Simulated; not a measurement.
Chalcopyrite AgAlSe₂ was calculated with PBEsol-D3(BJ) (PAW).

Settings: plane-wave cutoff 520 eV, 8×8×8 k mesh, Fermi–Dirac smearing 0.01 eV, no spin polarisation, scalar-relativistic PAW data made under PBE.

Cell (relaxed at this level):

```yaml
crystal:
  lattice:
    - [-2.92574, 2.92574, 5.44235]
    - [2.92574, -2.92574, 5.44235]
    - [2.92574, 2.92574, -5.44235]
  atoms:
    - { symbol: Al, position: [0.50000, 0.50000, 0.00000] }
    - { symbol: Al, position: [0.25000, 0.75000, 0.50000] }
    - { symbol: Ag, position: [0.00000, 0.00000, 0.00000] }
    - { symbol: Ag, position: [0.75000, 0.25000, 0.50000] }
    - { symbol: Se, position: [0.87500, 0.84610, 0.47110] }
    - { symbol: Se, position: [0.15390, 0.62500, 0.02890] }
    - { symbol: Se, position: [0.37500, 0.40390, 0.52890] }
    - { symbol: Se, position: [0.59610, 0.12500, 0.97110] }
```

Problem. Predict the bulk modulus B0, band gap and pressure derivative B′ of the bulk modulus.

Solution. 
* **bulk modulus B0**: 67.4 GPa
* **band gap**: 1.18 eV
* **pressure derivative B′ of the bulk modulus**: 4.5

Measured, for comparison: band gap 2.55 eV (temperature not stated, not corrected to a static lattice, direct or pseudo-direct at Γ; as tabulated in Ghosh et al. (2024), arXiv:2401.16805).

Note: the bulk modulus comes from volumes at which shape and atoms were relaxed.

Spin–orbit coupling is not included.

Computed values are for the static lattice.

The result took around 24 core-minutes (rough).
